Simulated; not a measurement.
# AlO₂ (quartet): one geometry, many settings at a displaced geometry (v1), part 2 of 2

Gaussian basis; the settings change from run to run. The steps go on from the part before.

### 5 CCSD on UHF/6-31++G**

File in.yaml:

```yaml
crystal:
  periodic: [false, false, false]
  atoms:
    - {symbol: O, position_ang: [-0.015433, -0.009008, 1.803440]}
    - {symbol: Al, position_ang: [-0.016266, -0.025151, 0.010487]}
    - {symbol: O, position_ang: [0.031698, 0.034159, -1.813927]}
basis:
  gaussian: {orbitals: "6-31++G**"}
magnetization: {spin_polarized: true, initial_magnetization: 3}
correlation: {method: ccsd, electrons: outside_noble_gas}
```

The run is started by

```bash
$ dft run in.yaml --threads 1 --pin off --events-out ev --progress --plain --max-ram 2393MiB
```

Output:

```text
Functional definition: HF
  name "HF"
  cite "Fock, Z. Phys. 61, 126 (1930) doi:10.1007/BF01340294"
  parent pbe
  exchange = exact_x
  correlation = 0
511 factors; integrals over basis functions are off by at most 6.5e-4 eV
mean field evaluation 1: about -10646.2554 eV, gradient 2.7e1 eV
mean field evaluation 2: about -10646.2816 eV, gradient 2.7e1 eV
mean field evaluation 4: about -10649.6051 eV, gradient 1.2e1 eV
mean field evaluation 8: about -10650.5929 eV, gradient 7.4e-1 eV
mean field evaluation 16: about -10654.6094 eV, gradient 1.4e0 eV
mean field evaluation 32: about -10654.6364 eV, gradient 5.0e-3 eV
mean field evaluation 64: about -10654.6365 eV, gradient 5.4e-9 eV
mean field evaluation 96: about -10650.5961 eV, gradient 2.2e-5 eV
mean field evaluation 128: about -10650.3385 eV, gradient 3.5e0 eV
mean field evaluation 160: about -10654.6363 eV, gradient 8.1e-5 eV
mean field evaluation 192: about -10654.6363 eV, gradient 6.0e-3 eV
mean field evaluation 224: about -10654.6241 eV, gradient 4.8e-1 eV
mean field evaluation 256: about -10654.6278 eV, gradient 7.1e-3 eV
mean field evaluation 288: about -10654.6365 eV, gradient 6.3e-3 eV
mean field evaluation 320: about -10654.6365 eV, gradient 1.1e-4 eV
mean field evaluation 352: about -10654.6259 eV, gradient 9.6e-2 eV
mean field evaluation 384: about -10654.6270 eV, gradient 4.9e-2 eV
mean field evaluation 416: about -10654.6365 eV, gradient 6.8e-3 eV
mean field evaluation 448: about -10652.7755 eV, gradient 3.1e0 eV
mean field evaluation 480: about -10652.4702 eV, gradient 6.9e0 eV
mean field evaluation 512: about -10651.5057 eV, gradient 5.3e0 eV
mean field evaluation 544: about -10654.6365 eV, gradient 2.9e-4 eV
mean field evaluation 576: about -10654.6257 eV, gradient 6.1e-1 eV
mean field evaluation 608: about -10654.6249 eV, gradient 6.7e-2 eV
mean field evaluation 640: about -10654.6310 eV, gradient 2.7e-1 eV
mean field evaluation 672: about -10651.9220 eV, gradient 7.3e0 eV
mean field evaluation 704: about -10652.3970 eV, gradient 3.9e-2 eV
mean field evaluation 736: about -10652.4033 eV, gradient 9.0e-2 eV
mean field evaluation 768: about -10649.2532 eV, gradient 5.9e0 eV
mean field evaluation 800: about -10652.3940 eV, gradient 3.1e-2 eV
mean field evaluation 832: about -10652.3861 eV, gradient 1.4e0 eV
mean field evaluation 864: about -10650.0610 eV, gradient 9.2e0 eV
mean field evaluation 896: about -10654.6123 eV, gradient 5.4e-1 eV
mean field evaluation 928: about -10654.6282 eV, gradient 7.4e-4 eV
mean field evaluation 960: about -10652.3940 eV, gradient 1.4e-2 eV
mean field evaluation 992: about -10651.9050 eV, gradient 4.3e-1 eV
mean field evaluation 1024: about -10651.4355 eV, gradient 7.6e-4 eV
mean field evaluation 1056: about -10650.6483 eV, gradient 3.2e-1 eV
mean field evaluation 1088: about -10654.6357 eV, gradient 8.1e-2 eV
mean field evaluation 1120: about -10654.6364 eV, gradient 7.3e-4 eV
mean field evaluation 1152: about -10650.3433 eV, gradient 1.7e0 eV
mean field evaluation 1184: about -10649.0943 eV, gradient 2.3e-2 eV
mean field evaluation 1216: about -10649.0957 eV, gradient 1.3e-2 eV
mean field evaluation 1248: about -10653.1262 eV, gradient 4.6e-3 eV
mean field evaluation 1280: about -10650.2268 eV, gradient 5.3e0 eV
mean field evaluation 1312: about -10648.6194 eV, gradient 5.3e-1 eV
mean field evaluation 1344: about -10648.9329 eV, gradient 9.1e-2 eV
mean field evaluation 1376: about -10648.4201 eV, gradient 1.2e-1 eV
mean field evaluation 1408: about -10654.5833 eV, gradient 1.4e0 eV
mean field evaluation 1440: about -10654.6113 eV, gradient 8.0e-1 eV
mean field evaluation 1472: about -10652.4049 eV, gradient 2.4e-2 eV
mean field evaluation 1504: about -10651.1458 eV, gradient 6.1e0 eV
mean field evaluation 1536: about -10652.1725 eV, gradient 2.1e-2 eV
mean field evaluation 1568: about -10652.1695 eV, gradient 1.5e-3 eV
mean field evaluation 1600: about -10648.5427 eV, gradient 5.1e0 eV
mean field evaluation 1632: about -10654.6364 eV, gradient 6.5e-3 eV
mean field evaluation 1664: about -10654.6274 eV, gradient 6.5e-2 eV
mean field evaluation 1696: about -10652.4050 eV, gradient 5.5e-4 eV
mean field evaluation 1728: about -10651.9340 eV, gradient 1.6e0 eV
mean field evaluation 1760: about -10651.9217 eV, gradient 2.0e-2 eV
mean field evaluation 1792: about -10650.4395 eV, gradient 1.8e-1 eV
mean field evaluation 1824: about -10652.1937 eV, gradient 8.7e-1 eV
mean field evaluation 1856: about -10644.6193 eV, gradient 2.5e1 eV
mean field evaluation 1888: about -10654.1904 eV, gradient 3.9e0 eV
mean field evaluation 1920: about -10648.0526 eV, gradient 1.7e1 eV
mean field evaluation 1952: about -10651.1005 eV, gradient 3.1e0 eV
mean field evaluation 1984: about -10651.9215 eV, gradient 4.1e-2 eV
mean field evaluation 2016: about -10654.6274 eV, gradient 6.1e-2 eV
mean field evaluation 2048: about -10649.7430 eV, gradient 4.9e-2 eV
mean field evaluation 2080: about -10654.6363 eV, gradient 9.0e-4 eV
mean field evaluation 2112: about -10652.3810 eV, gradient 7.3e-1 eV
mean field evaluation 2144: about -10651.4355 eV, gradient 6.0e-3 eV
mean field evaluation 2176: about -10648.8496 eV, gradient 6.3e-1 eV
mean field evaluation 2208: about -10654.6365 eV, gradient 8.5e-3 eV
mean field evaluation 2240: about -10652.1456 eV, gradient 1.4e-1 eV
mean field -10654.63649016 eV, -391.5506690413 hartree, gradient 2.1e-10 eV, S^2 3.770523; 37 other end points of the search recorded, 0 dependent functions left out
determinant -10654.63649016 eV, -391.5506690413 hartree, with singles and doubles -10664.23793524 eV, -391.9035156399 hartree
determinant -10654.63642441 eV, -391.5506666249 hartree, with singles and doubles -10664.23800121 eV, -391.9035180642 hartree
determinant -10654.63640749 eV, -391.5506660034 hartree, with singles and doubles -10664.23809447 eV, -391.9035214916 hartree
determinant -10654.63637844 eV, -391.5506649357 hartree, with singles and doubles -10664.23813340 eV, -391.9035229223 hartree
determinant -10654.63631759 eV, -391.5506626995 hartree, with singles and doubles -10664.23811312 eV, -391.9035221770 hartree
determinant -10654.62816428 eV, -391.5503630711 hartree, with singles and doubles -10664.21736651 eV, -391.9027597531 hartree
determinant -10654.62303934 eV, -391.5501747330 hartree, with singles and doubles -10664.21578782 eV, -391.9027017372 hartree
determinant -10653.12623133 eV, -391.4951680530 hartree, with singles and doubles -10662.80015214 eV, -391.8506780855 hartree
determinant -10653.12460123 eV, -391.4951081479 hartree, with singles and doubles -10662.79958087 eV, -391.8506570918 hartree
determinant -10652.40495404 eV, -391.4686616017 hartree, with singles and doubles -10662.02417893 eV, -391.8221615961 hartree
determinant -10652.39400064 eV, -391.4682590715 hartree, with singles and doubles -10661.99600406 eV, -391.8211261889 hartree
determinant -10652.18008776 eV, -391.4603979182 hartree, with singles and doubles -10661.76973789 eV, -391.8128110603 hartree
determinant -10652.17257711 eV, -391.4601219068 hartree, with singles and doubles -10661.76310354 eV, -391.8125672525 hartree
determinant -10652.16945027 eV, -391.4600069978 hartree, with singles and doubles -10661.75236145 eV, -391.8121724879 hartree
determinant -10652.16195438 eV, -391.4597315288 hartree, with singles and doubles -10661.74573841 eV, -391.8119290958 hartree
determinant -10651.92174825 eV, -391.4509041162 hartree, with singles and doubles -10661.46414147 eV, -391.8015805991 hartree
determinant -10651.91147110 eV, -391.4505264381 hartree, with singles and doubles -10661.45609001 eV, -391.8012847133 hartree
determinant -10651.43553028 eV, -391.4330359356 hartree, with singles and doubles -10661.09292423 eV, -391.7879386171 hartree
determinant -10650.59614934 eV, -391.4021892548 hartree, with singles and doubles -10662.33195327 eV, -391.8334720943 hartree
determinant -10654.63649016 eV, -391.5506690413 hartree, with singles and doubles -10664.24206589 eV, -391.9036674385 hartree
determinant -10654.63642441 eV, -391.5506666249 hartree, with singles and doubles -10664.24207067 eV, -391.9036676143 hartree
determinant -10654.63640749 eV, -391.5506660034 hartree, with singles and doubles -10664.24210466 eV, -391.9036688634 hartree
determinant -10654.63637844 eV, -391.5506649357 hartree, with singles and doubles -10664.24211622 eV, -391.9036692882 hartree
determinant -10654.63631759 eV, -391.5506626995 hartree, with singles and doubles -10664.24209070 eV, -391.9036683504 hartree
determinant -10654.62816428 eV, -391.5503630711 hartree, with singles and doubles -10664.22160084 eV, -391.9029153617 hartree
determinant -10654.62303934 eV, -391.5501747330 hartree, with singles and doubles -10664.21953401 eV, -391.9028394074 hartree
7 core orbitals not correlated: weight in the atoms' cores, before any rotation towards them, 1.000 or more for the frozen orbitals, at most 0.000 for the correlated occupied ones
reference -10654.63637844 eV, -391.5506649357 hartree; 9, 6 occupied and 45, 48 virtual orbitals, 511 factors
second order -8.85871463 eV of doubles, -0.00000000 eV of singles
cycle   1  -9.60573995 eV  change   -2.2e-6 eV  update   6.5e-6
Total energy: -10664.24211839 eV, -391.9036693679 hartree
```

Run time: 76 s. Hardware: 1 thread of Arm Neoverse V1, shared host.

From the report: ⟨S²⟩ of the determinant 3.771 (pure quartet: 3.75); correlation -9.6057 eV; T1 0.024; largest double amplitude 0.03.

### 6 The runs in one table

| level | correlated | functions | energy (eV) | time |
| --- | --- | --- | --- | --- |
| BCCD on ROHF/STO-3G (relativity set) | all | 19 | -10532.6102 | 6.5 s |
| CISD/STO-3G | all | 19 | -10521.3753 | 1.3 s |
| CASSCF(3,4)/def2-SVP |  | 46 | -10648.8763 | 17 s |
| CCSD on UHF/6-31++G** | outside noble gas | 61 | -10664.2421 | 76 s |

### 7 Results

The summary covers parts 1 to 2.

| quantity | value |
| --- | --- |
| runs | 4 |
| quickest | CISD/STO-3G, 1.3 s |
| slowest | CCSD on UHF/6-31++G**, 76 s |

**Reading.** Total energies in different bases, with other cores or another treatment of relativity can't be set against each other. CCSD on UHF/6-31++G** took 59 times as long as CISD/STO-3G; the jobs differ in more than the method.
